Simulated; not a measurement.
# LiSi (doublet): correlated methods under varied settings at distance Si1–Li2 = 8.264 Å, part 2 of 2

Gaussian basis; the settings change from run to run. Earlier steps stand in the parts before.

## 6. MP2 on ROHF/6-31++G**

in.yaml reads:

```yaml
crystal:
  periodic: [false, false, false]
  atoms:
    - {symbol: Si, position_ang: [0.000000, 0.000000, 0.000000]}
    - {symbol: Li, position_ang: [0.000000, 0.000000, 8.264000]}
basis:
  gaussian: {orbitals: "6-31++G**"}
magnetization: {spin_polarized: false, initial_magnetization: 1}
correlation: {method: mp2, electrons: valence}
output: {forces: true}
```

Launch:

```console
dft run in.yaml --threads 1 --pin off --events-out ev --progress --plain --max-ram 2393MiB
```

The program printed (excerpt; [...] marks lines left out):

```text
Functional definition: HF
  name "HF"
  cite "Fock, Z. Phys. 61, 126 (1930) doi:10.1007/BF01340294"
  parent pbe
[...]
372 factors; integrals over basis functions are off by at most 3.8e-4 eV
[...]
mean field -8060.09425069 eV, -296.2030003846 hartree, gradient 6.7e-6 eV, S^2 0.750000; 8 other end points of the search recorded, 0 dependent functions left out
unrestricted determinant -8061.74800472 eV, -296.2637747244 hartree, S^2 1.7560
5 core orbitals not correlated: weight in the atoms' cores, before any rotation towards them, 1.000 or more for the frozen orbitals, at most 0.000 for the correlated occupied ones
reference -8060.09425069 eV, -296.2030003846 hartree; 4, 3 occupied and 33, 34 virtual orbitals, 372 factors
second order -1.36314501 eV of doubles, -0.00009150 eV of singles
[...]
WARN: the method's energy lies above the unrestricted determinant's, so it is not that of the lowest state
Total energy: -8061.45748720 eV, -296.2530984023 hartree
Atom 0 at     0.000000     0.000000     0.000000 Å, force     0.000000    -0.000000     0.001039 eV/Å
Atom 1 at     0.000000     0.000000     8.264000 Å, force     0.000000     0.000000    -0.001039 eV/Å
Dipole moment:     0.000000    -0.000000    -0.033650 e Å
```

It took 0.99 s on 1 thread of Arm Neoverse V1, shared host.

The report marks this result as in doubt.

## 7. CCSD on ROHF/6-31G*

in.yaml reads:

```yaml
crystal:
  periodic: [false, false, false]
  atoms:
    - {symbol: Si, position_ang: [0.000000, 0.000000, 0.000000]}
    - {symbol: Li, position_ang: [0.000000, 0.000000, 8.264000]}
basis:
  gaussian: {orbitals: "6-31G*"}
magnetization: {spin_polarized: false, initial_magnetization: 1}
correlation: {method: ccsd, electrons: valence}
scf: {omitted_lower_state_checks: [cluster_reference]}
output: {forces: true}
```

Same command.

The program printed (excerpt; [...] marks lines left out):

```text
Functional definition: HF
  name "HF"
  cite "Fock, Z. Phys. 61, 126 (1930) doi:10.1007/BF01340294"
  parent pbe
[...]
306 factors; integrals over basis functions are off by at most 1.4e-4 eV
[...]
mean field -8060.04853199 eV, -296.2013202536 hartree, gradient 3.7e-6 eV, S^2 0.750000; 11 other end points of the search recorded, 0 dependent functions left out
5 core orbitals not correlated: weight in the atoms' cores, before any rotation towards them, 1.000 or more for the frozen orbitals, at most 0.000 for the correlated occupied ones
reference -8060.04853199 eV, -296.2013202536 hartree; 4, 3 occupied and 25, 26 virtual orbitals, 306 factors
second order -1.34521561 eV of doubles, -0.00008678 eV of singles
cycle   1  -1.70582655 eV  change   -3.6e-1 eV  update   6.9e-2
[...]
cycle  16  -2.09248338 eV  change   4.9e-11 eV  update  7.8e-10
WARN: in the space of 8 natural orbitals, full CI finds another state of this spin 0.673 eV below this run's state, or below the method's energy where it doesn't find this run's state
[...]
Total energy: -8062.14101537 eV, -296.2782175995 hartree
Atom 0 at     0.000000     0.000000     0.000000 Å, force    -0.000000     0.000000     0.001635 eV/Å
Atom 1 at     0.000000     0.000000     8.264000 Å, force     0.000000    -0.000000    -0.001635 eV/Å
Dipole moment:     0.000000    -0.000000    -0.023513 e Å
Checks for a lower state left out: cluster_reference
```

Wall time 2.2 s (1 thread of Arm Neoverse V1, shared host).

From the report: correlation -2.0925 eV; T1 0.011; largest double amplitude 0.33. The report marks this result as in doubt.

## 8. BCCD on UHF/STO-3G

in.yaml reads:

```yaml
crystal:
  periodic: [false, false, false]
  atoms:
    - {symbol: Si, position_ang: [0.000000, 0.000000, 0.000000]}
    - {symbol: Li, position_ang: [0.000000, 0.000000, 8.264000]}
basis:
  gaussian: {orbitals: STO-3G}
magnetization: {spin_polarized: true, initial_magnetization: 1}
correlation: {method: bccd, electrons: all}
accuracy: high
scf: {omitted_lower_state_checks: [cluster_reference]}
```

The command is unchanged.

The program printed (excerpt; [...] marks lines left out):

```text
Functional definition: HF
  name "HF"
  cite "Fock, Z. Phys. 61, 126 (1930) doi:10.1007/BF01340294"
  parent pbe
[...]
192 factors; integrals over basis functions are off by at most 1.1e-7 eV
[...]
mean field -7966.99710089 eV, -292.7817432330 hartree, gradient 1.5e-8 eV, S^2 1.750003; 15 other end points of the search recorded, 0 dependent functions left out
reference -7966.99710089 eV, -292.7817432330 hartree; 9, 8 occupied and 5, 6 virtual orbitals, 192 factors
second order -0.24664796 eV of doubles, -0.00000000 eV of singles
cycle   1  -0.33841785 eV  change   -9.2e-2 eV  update   3.3e-2
[...]
cycle  21  -0.41298814 eV  change    1.7e-9 eV  update   1.7e-9
Total energy: -7967.41008902 eV, -292.7969202671 hartree
Checks for a lower state left out: cluster_reference
```

Wall time 0.78 s (1 thread of Arm Neoverse V1, shared host).

From the report: ⟨S²⟩ of the determinant 1.750 (pure doublet: 0.75); correlation -0.4130 eV; largest double amplitude 0.13. The determinant of BCCD (⟨S²⟩ 1.75) is far from a pure spin state, so its energy mixes those of several spin states; that is harmless only where they are near-degenerate.

## 9. CCSDT on UHF/def2-mTZVP

in.yaml reads:

```yaml
crystal:
  periodic: [false, false, false]
  atoms:
    - {symbol: Si, position_ang: [0.000000, 0.000000, 0.000000]}
    - {symbol: Li, position_ang: [0.000000, 0.000000, 8.264000]}
basis:
  gaussian: {orbitals: def2-mTZVP}
magnetization: {spin_polarized: true, initial_magnetization: 1}
correlation: {method: ccsdt, electrons: outside_noble_gas}
```

The command is unchanged.

The program printed (excerpt; [...] marks lines left out):

```text
Functional definition: HF
  name "HF"
  cite "Fock, Z. Phys. 61, 126 (1930) doi:10.1007/BF01340294"
  parent pbe
[...]
398 factors; integrals over basis functions are off by at most 1.4e-7 eV
[...]
mean field -8062.22509487 eV, -296.2813074641 hartree, gradient 1.2e-6 eV, S^2 1.754807; 15 other end points of the search recorded, 0 dependent functions left out
determinant -8062.22509487 eV, -296.2813074641 hartree, with singles and doubles -8063.69934023 eV, -296.3354849818 hartree
determinant -8062.22507859 eV, -296.2813068656 hartree, with singles and doubles -8063.69930405 eV, -296.3354836520 hartree
determinant -8061.80068591 eV, -296.2657107226 hartree, with singles and doubles -8063.37299541 eV, -296.3234920306 hartree
determinant -8061.80064605 eV, -296.2657092576 hartree, with singles and doubles -8063.37298193 eV, -296.3234915353 hartree
[...]
determinant -8062.22507859 eV, -296.2813068656 hartree, with singles and doubles -8063.69938011 eV, -296.3354864472 hartree
determinant -8061.80068591 eV, -296.2657107226 hartree, with singles and doubles -8063.38161806 eV, -296.3238089072 hartree
determinant -8061.80064605 eV, -296.2657092576 hartree, with singles and doubles -8063.38159773 eV, -296.3238081603 hartree
determinant -8061.80059767 eV, -296.2657074796 hartree, with singles and doubles -8063.38154595 eV, -296.3238062572 hartree
6 core orbitals not correlated: weight in the atoms' cores, before any rotation towards them, 1.000 or more for the frozen orbitals, at most 0.000 for the correlated occupied ones
reference -8062.22509487 eV, -296.2813074641 hartree; 3, 2 occupied and 21, 22 virtual orbitals, 398 factors
second order -1.05977277 eV of doubles, -0.00000000 eV of singles
cycle   1  -1.33789967 eV  change   -2.8e-1 eV  update   4.9e-2
[...]
cycle   6  -1.50391528 eV  change   -6.0e-9 eV  update   4.6e-7
Total energy: -8063.72901015 eV, -296.3365753313 hartree
```

Run time: 4.5 s. Hardware: 1 thread of Arm Neoverse V1, shared host.

From the report: ⟨S²⟩ of the determinant 1.755 (pure doublet: 0.75); correlation -1.5039 eV; T1 0.008; largest double amplitude 0.10. The determinant of CCSDT (⟨S²⟩ 1.75) is far from a pure spin state, so its energy mixes those of several spin states; high orders of coupled cluster remove much of that, low ones don't.

## 10. MP2 on UHF/STO-3G

in.yaml, as its differences from that of step 9:

```diff
@@ -6,4 +6,4 @@
 basis:
-  gaussian: {orbitals: def2-mTZVP}
+  gaussian: {orbitals: STO-3G}
 magnetization: {spin_polarized: true, initial_magnetization: 1}
-correlation: {method: ccsdt, electrons: outside_noble_gas}
+correlation: {method: mp2, electrons: all}
```

Same command.

The program printed (excerpt; [...] marks lines left out):

```text
Functional definition: HF
  name "HF"
  cite "Fock, Z. Phys. 61, 126 (1930) doi:10.1007/BF01340294"
  parent pbe
[...]
147 factors; integrals over basis functions are off by at most 1.8e-5 eV
[...]
mean field -7966.99710087 eV, -292.7817432324 hartree, gradient 6.5e-6 eV, S^2 1.750003; 11 other end points of the search recorded, 0 dependent functions left out
reference -7966.99710087 eV, -292.7817432324 hartree; 9, 8 occupied and 5, 6 virtual orbitals, 147 factors
second order -0.24664795 eV of doubles, -0.00000000 eV of singles
Total energy: -7967.24374883 eV, -292.7908073776 hartree
```

It took 0.27 s on 1 thread of Arm Neoverse V1, shared host.

From the report: ⟨S²⟩ of the determinant 1.750 (pure doublet: 0.75). The determinant of MP2 (⟨S²⟩ 1.75) is far from a pure spin state, so its energy mixes those of several spin states; that is harmless only where they are near-degenerate.

## 11. The runs in one table

Where basis and cores are those of an earlier FCI/aug-cc-pVDZ run (-8064.1307 eV), and the records show the same count of frozen orbitals and kind of state, the miss against it is given; a blank cell means that this couldn't be shown. † marks a result that the program doubts.

```
                                    level         correlated  functions  energy (eV)  from FCI (meV)    time
                 BCCD(T) on ROHF/6-31G* †                all         34   -8063.5739                   9.5 s
                      CCSD on UHF/cc-pVDZ            valence         32   -8064.0065                   1.9 s
                  BCCD on UHF/aug-cc-pVDZ            valence         50   -8064.0849                    19 s
CCSD(T)/aug-cc-pVDZ (on B3LYP orbitals) †  outside noble gas         50   -8064.1139            16.8    27 s
                  MP2 on ROHF/6-31++G** †            valence         42   -8061.4575                  0.99 s
                    CCSD on ROHF/6-31G* †            valence         34   -8062.1410                   2.2 s
                       BCCD on UHF/STO-3G                all         14   -7967.4101                  0.78 s
                  CCSDT on UHF/def2-mTZVP  outside noble gas         30   -8063.7290                   4.5 s
                        MP2 on UHF/STO-3G                all         14   -7967.2437                  0.27 s
```

## 12. Results

What follows sums up all 2 parts.

```
quantity                                            value
    runs                                                9
quickest                        MP2 on UHF/STO-3G, 0.27 s
 slowest  CCSD(T)/aug-cc-pVDZ (on B3LYP orbitals) †, 27 s
```

In words: Total energies in different bases, with other cores or another treatment of relativity can't be set against each other. CCSD(T)/aug-cc-pVDZ (on B3LYP orbitals) † took 100 times as long as MP2 on UHF/STO-3G; the jobs differ in more than the method. Cores frozen from Kohn-Sham orbitals shift the total energy.
